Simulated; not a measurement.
# Computed properties of SiC

SiC:
```
SiC
1.0
    3.07810     0.00000     0.00000
   -1.53905     2.66571     0.00000
    0.00000     0.00000    10.07620
Si C
4 4
Cartesian
  1.53905   0.88857   9.44981
  0.00000   1.77714   4.41171
  0.00000   0.00000   6.93149
  0.00000   0.00000   1.89339
  1.53905   0.88857   7.55517
  0.00000   1.77714   2.51707
  0.00000   0.00000   5.04259
  0.00000   0.00000   0.00449
```

Space group P6_3mc (No. 186), 4H polytype; conventional cell a = b = 3.0781 Å, c = 10.0762 Å, α = β = 90.00°, γ = 120.00°.

Method: PBEsol in a plane-wave PAW code. Geometry: relaxed at this level of theory. Other levels are named where they apply.

Cell and energy:

| Quantity | Value |
|---|---|
| Volume per atom | 10.33 Å³ |
| Density | 3.22 g/cm³ |
| Formation energy from the elements (no fitted shifts) | -0.26 eV/atom |

Electronic structure:

| Quantity | Result |
|---|---|
| Band gap | 2.12 eV (indirect) |
| Valence-band maximum | at Γ |
| Conduction-band minimum | at M (3 equivalent valleys) |
| Smallest direct gap on the standard path | 3.25 eV |
| Electron effective mass | 0.28, 0.31, 0.56 mₑ (principal values) |
| Hole effective mass, band 1 of 2 at the edge | 3.6 along x, 1.6 along z (mₑ) |
| Hole effective mass, band 2 of 2 at the edge | 0.31 along x, 1.6 along z (mₑ) |
| HSE06 gap on the PBEsol cell | 3.14 eV |

Mechanics:

| Quantity | Value |
|---|---|
| Bulk modulus (Birch–Murnaghan fit) | 2220 kbar |
| Pressure derivative B′ | 3.9 |
| Elastic constants (relaxed ions, GPa) | C11 = 497, C12 = 114, C13 = 58.7, C33 = 545, C44 = 157 |
| Mechanical stability | stable (all eigenvalues of C positive) |
| Hill bulk and shear moduli | 223 and 186 GPa |
| Young's modulus | 436 GPa |
| Poisson's ratio | 0.17 |
| Debye temperature from the elastic constants | 1140 K |
| Piezoelectric stress constants (proper, relaxed ions, C/m²) | e15 = e24 = 0.05, e31 = e32 = 0.11, e33 = -0.26 |

Dielectric response:

| Item | Value |
|---|---|
| Electronic dielectric constant ε∞ (DFPT) | 7.09 (xx = yy), 7.40 (zz) |
| Static dielectric constant ε0 (ions relaxed, cell fixed) | 10.4 (xx = yy), 11.1 (zz) |
| Born charges (a third of the trace) | Si +2.68 to +2.78, C -2.73 e |
| Largest static χ(2) component | 23 pm/V |

Phonons:

| Item | Result |
|---|---|
| Highest zone-centre frequency (without LO–TO term) | 27.21 THz |
| Zone-centre stability | no imaginary mode at Γ |
| Dynamical stability on the path | stable (no imaginary branch) |
| Zero-point energy | 109.4 meV/atom |
| Vibrational entropy at 300 K | 8.7 J/(K·mol of atoms) |

Measured values beside these (the calculation is for a static lattice, so differences also hold thermal and zero-point effects unless the basis says static lattice):

| quantity | measured | PBEsol | basis and source |
|---|---|---|---|
| gap (eV) | 3.26 | 2.12; HSE06 3.14 | temperature not stated; as given in Daiki Deguchi, Kazunori Sato, Hiori Kino et al., Japanese Journal of Applied Physics (2016), arXiv:1512.06930 |

Symmetry was held in the PBEsol relaxation. Signs of piezoelectric constants follow the polarity of the cell as given. The references are the lowest solids computed at this level, not always the standard phases.

Potentials: the earlier of the program's two PAW sets. The files were generated under PBE; for other functionals the program regenerates the frozen cores, and for LDA and PBEsol the local potential too.
